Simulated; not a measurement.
# MgPH (triplet): PBE, BLYP, r2SCAN, B97M-V, PBE0, B3LYP over vertical spin and charge gaps, def2-QZVPP, part 2 of 3

Gaussian basis; def2-QZVPP, all electrons in the functionals. The steps go on from the part before.

## 15. r2SCAN, charge 1, doublet

Input file in.yaml:

```yaml
crystal:
  periodic: [false, false, false]
  atoms:
    - {symbol: P, position_ang: [0.000000, 0.000000, 2.209624]}
    - {symbol: Mg, position_ang: [0.000000, 0.000000, -0.252681]}
    - {symbol: H, position_ang: [0.000000, 0.000000, -1.956943]}
basis:
  gaussian: {orbitals: "def2-QZVPP.json"}
total_charge: 1
magnetization: {spin_polarized: true, initial_magnetization: 1}
hamiltonian: {xc: {name: r2SCAN}}
```

The run is started by

```bash
> dft run in.yaml --threads 1 --pin off --events-out ev --progress --plain --max-ram 2393MiB
```

The log of the run (excerpt; [...] marks lines left out):

```text
Functional definition: r2SCAN
  name "r2SCAN"
  cite "Furness, Kaplan, Ning, Perdew & Sun, J. Phys. Chem. Lett. 11, 8208 (2020) doi:10.1021/acs.jpclett.0c02405"
  cite "Furness, Kaplan, Ning, Perdew & Sun, J. Phys. Chem. Lett. 11, 9248 (2020) doi:10.1021/acs.jpclett.0c03077"
  parent r2scan
[...]
780 factors; their error is unknown
[...]
mean field -14737.89723814 eV, -541.6077337963 hartree, gradient 1.3e-5 eV, S^2 1.718532; 13 other end points of the search recorded, 0 dependent functions left out
reference -14737.89725385 eV, -541.6077343736 hartree; 14, 13 occupied and 149, 150 virtual orbitals, 780 factors
Total energy: -14737.89725385 eV, -541.6077343736 hartree
```

Wall time 99 s (1 thread of Arm Neoverse V1, shared host); peak memory 0.39 GiB.

From the report: ⟨S²⟩ of the determinant 1.719 (pure doublet: 0.75). The determinant is far from a pure spin state, so its energy mixes those of several spin states (harmless only where they are near-degenerate, as at dissociation).

From charge 0, triplet: +8.809 eV.

## 16. r2SCAN, charge 1, quartet

in.yaml, as its differences from that of step 15:

```diff
@@ -9,3 +9,3 @@
 total_charge: 1
-magnetization: {spin_polarized: true, initial_magnetization: 1}
+magnetization: {spin_polarized: true, initial_magnetization: 3}
 hamiltonian: {xc: {name: r2SCAN}}
```

Same command.

The log of the run (excerpt; [...] marks lines left out):

```text
Functional definition: r2SCAN
  name "r2SCAN"
  cite "Furness, Kaplan, Ning, Perdew & Sun, J. Phys. Chem. Lett. 11, 8208 (2020) doi:10.1021/acs.jpclett.0c02405"
  cite "Furness, Kaplan, Ning, Perdew & Sun, J. Phys. Chem. Lett. 11, 9248 (2020) doi:10.1021/acs.jpclett.0c03077"
  parent r2scan
[...]
780 factors; their error is unknown
[...]
mean field -14738.32974948 eV, -541.6236282948 hartree, gradient 2.6e-5 eV, S^2 3.767219; 1 other end points of the search recorded, 0 dependent functions left out
reference -14738.32976578 eV, -541.6236288937 hartree; 15, 12 occupied and 148, 151 virtual orbitals, 780 factors
Total energy: -14738.32976578 eV, -541.6236288937 hartree
```

Wall time 13 s (1 thread of Arm Neoverse V1, shared host).

From the report: ⟨S²⟩ of the determinant 3.767 (pure quartet: 3.75).

From charge 0, triplet: +8.376 eV.

## 17. B97M-V, charge 0, triplet

in.yaml, as its differences from that of step 16:

```diff
@@ -8,4 +8,3 @@
   gaussian: {orbitals: "def2-QZVPP.json"}
-total_charge: 1
-magnetization: {spin_polarized: true, initial_magnetization: 3}
-hamiltonian: {xc: {name: r2SCAN}}
+magnetization: {spin_polarized: true, initial_magnetization: 2}
+hamiltonian: {xc: {name: B97M-V}}
```

The command is unchanged.

The log of the run (excerpt; [...] marks lines left out):

```text
Functional definition: B97M-V
  name "B97M-V"
  cite "Mardirossian & Head-Gordon, J. Chem. Phys. 142, 074111 (2015) doi:10.1063/1.4907719"
  cite "Becke, J. Chem. Phys. 107, 8554 (1997) doi:10.1063/1.475007"
  cite "Vydrov & Van Voorhis, J. Chem. Phys. 133, 244103 (2010) doi:10.1063/1.3521275"
  # Of w^i u^j: cxij and so on, Table III.
[...]
  gx(w, u) = cx00 + cx01*u + cx02*u^2 + (cx10 + cx11*u)*w
[...]
  gos(w, u) = cos00 + cos01*u + cos03*u^3 + cos10*w + cos32*w^3*u^2
[...]
      + integral(e_c_pw_mod_opposite_spin*gos(b97_w_opposite, b97_u_opposite)) + vv10(b, c)
780 factors; their error is unknown
[...]
mean field -14744.69591716 eV, -541.8575806419 hartree, gradient 5.7e-5 eV, S^2 2.008117; 5 other end points of the search recorded, 0 dependent functions left out
reference -14744.69598548 eV, -541.8575831526 hartree; 15, 13 occupied and 148, 150 virtual orbitals, 780 factors
Total energy: -14744.69598548 eV, -541.8575831526 hartree
```

Run time: 28 s. Hardware: 1 thread of Arm Neoverse V1, shared host; peak memory 0.39 GiB.

From the report: ⟨S²⟩ of the determinant 2.008 (pure triplet: 2.00).

## 18. B97M-V, charge 0, singlet

in.yaml, as its differences from that of step 17:

```diff
@@ -8,3 +8,3 @@
   gaussian: {orbitals: "def2-QZVPP.json"}
-magnetization: {spin_polarized: true, initial_magnetization: 2}
+magnetization: {spin_polarized: true, initial_magnetization: 0}
 hamiltonian: {xc: {name: B97M-V}}
```

Launched as before.

The log of the run (excerpt; [...] marks lines left out):

```text
Functional definition: B97M-V
  name "B97M-V"
  cite "Mardirossian & Head-Gordon, J. Chem. Phys. 142, 074111 (2015) doi:10.1063/1.4907719"
  cite "Becke, J. Chem. Phys. 107, 8554 (1997) doi:10.1063/1.475007"
  cite "Vydrov & Van Voorhis, J. Chem. Phys. 133, 244103 (2010) doi:10.1063/1.3521275"
  # Of w^i u^j: cxij and so on, Table III.
[...]
  gx(w, u) = cx00 + cx01*u + cx02*u^2 + (cx10 + cx11*u)*w
[...]
  gos(w, u) = cos00 + cos01*u + cos03*u^3 + cos10*w + cos32*w^3*u^2
[...]
      + integral(e_c_pw_mod_opposite_spin*gos(b97_w_opposite, b97_u_opposite)) + vv10(b, c)
780 factors; their error is unknown
[...]
mean field -14744.35239374 eV, -541.8449563889 hartree, gradient 5.7e-6 eV, S^2 1.009387; 11 other end points of the search recorded, 0 dependent functions left out
reference -14744.35246071 eV, -541.8449588501 hartree; 14, 14 occupied and 149, 149 virtual orbitals, 780 factors
Total energy: -14744.35246071 eV, -541.8449588501 hartree
```

Run time: 89 s. Hardware: 1 thread of Arm Neoverse V1, shared host; peak memory 0.43 GiB.

From the report: ⟨S²⟩ of the determinant 1.009 (pure singlet: 0.00). The determinant is far from a pure spin state, so its energy mixes those of several spin states (harmless only where they are near-degenerate, as at dissociation).

From charge 0, triplet: +0.344 eV.

## 19. B97M-V, charge 0, quintet

in.yaml, as its differences from that of step 18:

```diff
@@ -8,3 +8,3 @@
   gaussian: {orbitals: "def2-QZVPP.json"}
-magnetization: {spin_polarized: true, initial_magnetization: 0}
+magnetization: {spin_polarized: true, initial_magnetization: 4}
 hamiltonian: {xc: {name: B97M-V}}
```

Launched as before.

The log of the run (excerpt; [...] marks lines left out):

```text
Functional definition: B97M-V
  name "B97M-V"
  cite "Mardirossian & Head-Gordon, J. Chem. Phys. 142, 074111 (2015) doi:10.1063/1.4907719"
  cite "Becke, J. Chem. Phys. 107, 8554 (1997) doi:10.1063/1.475007"
  cite "Vydrov & Van Voorhis, J. Chem. Phys. 133, 244103 (2010) doi:10.1063/1.3521275"
  # Of w^i u^j: cxij and so on, Table III.
[...]
  gx(w, u) = cx00 + cx01*u + cx02*u^2 + (cx10 + cx11*u)*w
[...]
  gos(w, u) = cos00 + cos01*u + cos03*u^3 + cos10*w + cos32*w^3*u^2
[...]
      + integral(e_c_pw_mod_opposite_spin*gos(b97_w_opposite, b97_u_opposite)) + vv10(b, c)
780 factors; their error is unknown
[...]
mean field -14740.93586559 eV, -541.7194012952 hartree, gradient 2.4e-5 eV, S^2 6.004554; 6 other end points of the search recorded, 0 dependent functions left out
reference -14740.93593295 eV, -541.7194037707 hartree; 16, 12 occupied and 147, 151 virtual orbitals, 780 factors
Total energy: -14740.93593295 eV, -541.7194037707 hartree
```

Run time: 56 s. Hardware: 1 thread of Arm Neoverse V1, shared host; peak memory 0.44 GiB.

From the report: ⟨S²⟩ of the determinant 6.005 (pure quintet: 6.00).

From charge 0, triplet: +3.760 eV.

## 20. B97M-V, charge 1, doublet

in.yaml, as its differences from that of step 19:

```diff
@@ -8,3 +8,4 @@
   gaussian: {orbitals: "def2-QZVPP.json"}
-magnetization: {spin_polarized: true, initial_magnetization: 4}
+total_charge: 1
+magnetization: {spin_polarized: true, initial_magnetization: 1}
 hamiltonian: {xc: {name: B97M-V}}
```

Launched as before.

The log of the run (excerpt; [...] marks lines left out):

```text
Functional definition: B97M-V
  name "B97M-V"
  cite "Mardirossian & Head-Gordon, J. Chem. Phys. 142, 074111 (2015) doi:10.1063/1.4907719"
  cite "Becke, J. Chem. Phys. 107, 8554 (1997) doi:10.1063/1.475007"
  cite "Vydrov & Van Voorhis, J. Chem. Phys. 133, 244103 (2010) doi:10.1063/1.3521275"
  # Of w^i u^j: cxij and so on, Table III.
[...]
  gx(w, u) = cx00 + cx01*u + cx02*u^2 + (cx10 + cx11*u)*w
[...]
  gos(w, u) = cos00 + cos01*u + cos03*u^3 + cos10*w + cos32*w^3*u^2
[...]
      + integral(e_c_pw_mod_opposite_spin*gos(b97_w_opposite, b97_u_opposite)) + vv10(b, c)
780 factors; their error is unknown
[...]
mean field -14735.67642159 eV, -541.5261202930 hartree, gradient 2.0e-5 eV, S^2 1.586558; 15 other end points of the search recorded, 0 dependent functions left out
reference -14735.67648173 eV, -541.5261225032 hartree; 14, 13 occupied and 149, 150 virtual orbitals, 780 factors
Total energy: -14735.67648173 eV, -541.5261225032 hartree
```

It took 2 min on 1 thread of Arm Neoverse V1, shared host; peak memory 0.44 GiB.

From the report: ⟨S²⟩ of the determinant 1.587 (pure doublet: 0.75). The determinant is far from a pure spin state, so its energy mixes those of several spin states (harmless only where they are near-degenerate, as at dissociation).

From charge 0, triplet: +9.020 eV.

## 21. B97M-V, charge 1, quartet

in.yaml, as its differences from that of step 20:

```diff
@@ -9,3 +9,3 @@
 total_charge: 1
-magnetization: {spin_polarized: true, initial_magnetization: 1}
+magnetization: {spin_polarized: true, initial_magnetization: 3}
 hamiltonian: {xc: {name: B97M-V}}
```

Same command.

The log of the run (excerpt; [...] marks lines left out):

```text
Functional definition: B97M-V
  name "B97M-V"
  cite "Mardirossian & Head-Gordon, J. Chem. Phys. 142, 074111 (2015) doi:10.1063/1.4907719"
  cite "Becke, J. Chem. Phys. 107, 8554 (1997) doi:10.1063/1.475007"
  cite "Vydrov & Van Voorhis, J. Chem. Phys. 133, 244103 (2010) doi:10.1063/1.3521275"
  # Of w^i u^j: cxij and so on, Table III.
[...]
  gx(w, u) = cx00 + cx01*u + cx02*u^2 + (cx10 + cx11*u)*w
[...]
  gos(w, u) = cos00 + cos01*u + cos03*u^3 + cos10*w + cos32*w^3*u^2
[...]
      + integral(e_c_pw_mod_opposite_spin*gos(b97_w_opposite, b97_u_opposite)) + vv10(b, c)
780 factors; their error is unknown
[...]
mean field -14736.18501533 eV, -541.5448107684 hartree, gradient 7.1e-5 eV, S^2 3.756246; 1 other end points of the search recorded, 0 dependent functions left out
reference -14736.18507692 eV, -541.5448130317 hartree; 15, 12 occupied and 148, 151 virtual orbitals, 780 factors
Total energy: -14736.18507692 eV, -541.5448130317 hartree
```

Run time: 16 s. Hardware: 1 thread of Arm Neoverse V1, shared host; peak memory 0.28 GiB.

From the report: ⟨S²⟩ of the determinant 3.756 (pure quartet: 3.75).

From charge 0, triplet: +8.511 eV.

## 22. PBE0, charge 0, triplet

in.yaml, as its differences from that of step 21:

```diff
@@ -8,4 +8,4 @@
   gaussian: {orbitals: "def2-QZVPP.json"}
-total_charge: 1
-magnetization: {spin_polarized: true, initial_magnetization: 3}
-hamiltonian: {xc: {name: B97M-V}}
+magnetization: {spin_polarized: true, initial_magnetization: 2}
+hamiltonian: {xc: {name: PBE0}}
+output: {orbitals: {seedname: orbitals}}
```

The command is unchanged.

The log of the run (excerpt; [...] marks lines left out):

```text
Functional definition: PBE0
  name "PBE0"
  cite "Adamo & Barone, J. Chem. Phys. 110, 6158 (1999) doi:10.1063/1.478522"
  cite "Perdew, Burke & Ernzerhof, Phys. Rev. Lett. 77, 3865 (1996) doi:10.1103/PhysRevLett.77.3865"
  parent pbe
[...]
812 factors; their error is unknown
[...]
mean field -14741.75116584 eV, -541.7493630267 hartree, gradient 2.2e-5 eV, S^2 2.007195; 1 other end points of the search recorded, 0 dependent functions left out
reference -14741.75119917 eV, -541.7493642515 hartree; 15, 13 occupied and 148, 150 virtual orbitals, 812 factors
Total energy: -14741.75119917 eV, -541.7493642515 hartree
```

Wall time 6 s (1 thread of Arm Neoverse V1, shared host); peak memory 0.3 GiB.

From the report: ⟨S²⟩ of the determinant 2.007 (pure triplet: 2.00).

## 23. PBE0, charge 0, singlet

in.yaml, as its differences from that of step 22:

```diff
@@ -8,3 +8,3 @@
   gaussian: {orbitals: "def2-QZVPP.json"}
-magnetization: {spin_polarized: true, initial_magnetization: 2}
+magnetization: {spin_polarized: true, initial_magnetization: 0}
 hamiltonian: {xc: {name: PBE0}}
```

Same command.

The log of the run (excerpt; [...] marks lines left out):

```text
Functional definition: PBE0
  name "PBE0"
  cite "Adamo & Barone, J. Chem. Phys. 110, 6158 (1999) doi:10.1063/1.478522"
  cite "Perdew, Burke & Ernzerhof, Phys. Rev. Lett. 77, 3865 (1996) doi:10.1103/PhysRevLett.77.3865"
  parent pbe
[...]
812 factors; their error is unknown
[...]
mean field -14741.44840807 eV, -541.7382368841 hartree, gradient 2.0e-5 eV, S^2 1.013800; 6 other end points of the search recorded, 0 dependent functions left out
reference -14741.44844057 eV, -541.7382380782 hartree; 14, 14 occupied and 149, 149 virtual orbitals, 812 factors
Total energy: -14741.44844057 eV, -541.7382380782 hartree
```

Run time: 20 s. Hardware: 1 thread of Arm Neoverse V1, shared host; peak memory 0.33 GiB.

From the report: ⟨S²⟩ of the determinant 1.014 (pure singlet: 0.00). The determinant is far from a pure spin state, so its energy mixes those of several spin states (harmless only where they are near-degenerate, as at dissociation).

From charge 0, triplet: +0.303 eV.

## 24. PBE0, charge 0, quintet

in.yaml, as its differences from that of step 23:

```diff
@@ -8,3 +8,3 @@
   gaussian: {orbitals: "def2-QZVPP.json"}
-magnetization: {spin_polarized: true, initial_magnetization: 0}
+magnetization: {spin_polarized: true, initial_magnetization: 4}
 hamiltonian: {xc: {name: PBE0}}
```

The command is unchanged.

The log of the run (excerpt; [...] marks lines left out):

```text
Functional definition: PBE0
  name "PBE0"
  cite "Adamo & Barone, J. Chem. Phys. 110, 6158 (1999) doi:10.1063/1.478522"
  cite "Perdew, Burke & Ernzerhof, Phys. Rev. Lett. 77, 3865 (1996) doi:10.1103/PhysRevLett.77.3865"
  parent pbe
[...]
812 factors; their error is unknown
[...]
mean field -14738.00863562 eV, -541.6118275779 hartree, gradient 3.0e-5 eV, S^2 6.005804; 1 other end points of the search recorded, 0 dependent functions left out
reference -14738.00866942 eV, -541.6118288201 hartree; 16, 12 occupied and 147, 151 virtual orbitals, 812 factors
Total energy: -14738.00866942 eV, -541.6118288201 hartree
```

It took 6.5 s on 1 thread of Arm Neoverse V1, shared host; peak memory 0.3 GiB.

From the report: ⟨S²⟩ of the determinant 6.006 (pure quintet: 6.00).

From charge 0, triplet: +3.743 eV.

## 25. PBE0, charge 1, doublet

in.yaml, as its differences from that of step 24:

```diff
@@ -8,3 +8,4 @@
   gaussian: {orbitals: "def2-QZVPP.json"}
-magnetization: {spin_polarized: true, initial_magnetization: 4}
+total_charge: 1
+magnetization: {spin_polarized: true, initial_magnetization: 1}
 hamiltonian: {xc: {name: PBE0}}
```

Launched as before.

The log of the run (excerpt; [...] marks lines left out):

```text
Functional definition: PBE0
  name "PBE0"
  cite "Adamo & Barone, J. Chem. Phys. 110, 6158 (1999) doi:10.1063/1.478522"
  cite "Perdew, Burke & Ernzerhof, Phys. Rev. Lett. 77, 3865 (1996) doi:10.1103/PhysRevLett.77.3865"
  parent pbe
[...]
812 factors; their error is unknown
[...]
mean field -14732.82759146 eV, -541.4214277170 hartree, gradient 1.2e-5 eV, S^2 1.673034; 12 other end points of the search recorded, 0 dependent functions left out
reference -14732.82762234 eV, -541.4214288519 hartree; 14, 13 occupied and 149, 150 virtual orbitals, 812 factors
Total energy: -14732.82762234 eV, -541.4214288519 hartree
```

It took 42 s on 1 thread of Arm Neoverse V1, shared host; peak memory 0.44 GiB.

From the report: ⟨S²⟩ of the determinant 1.673 (pure doublet: 0.75). The determinant is far from a pure spin state, so its energy mixes those of several spin states (harmless only where they are near-degenerate, as at dissociation).

From charge 0, triplet: +8.924 eV.

## 26. PBE0, charge 1, quartet

in.yaml, as its differences from that of step 25:

```diff
@@ -9,3 +9,3 @@
 total_charge: 1
-magnetization: {spin_polarized: true, initial_magnetization: 1}
+magnetization: {spin_polarized: true, initial_magnetization: 3}
 hamiltonian: {xc: {name: PBE0}}
```

Launched as before.

The log of the run (excerpt; [...] marks lines left out):

```text
Functional definition: PBE0
  name "PBE0"
  cite "Adamo & Barone, J. Chem. Phys. 110, 6158 (1999) doi:10.1063/1.478522"
  cite "Perdew, Burke & Ernzerhof, Phys. Rev. Lett. 77, 3865 (1996) doi:10.1103/PhysRevLett.77.3865"
  parent pbe
[...]
812 factors; their error is unknown
[...]
mean field -14733.29672840 eV, -541.4386681816 hartree, gradient 1.8e-5 eV, S^2 3.766217; 0 other end points of the search recorded, 0 dependent functions left out
reference -14733.29676029 eV, -541.4386693534 hartree; 15, 12 occupied and 148, 151 virtual orbitals, 812 factors
Total energy: -14733.29676029 eV, -541.4386693534 hartree
```

It took 5.5 s on 1 thread of Arm Neoverse V1, shared host; peak memory 0.3 GiB.

From the report: ⟨S²⟩ of the determinant 3.766 (pure quartet: 3.75).

From charge 0, triplet: +8.454 eV.

[end of part 2 of 3]
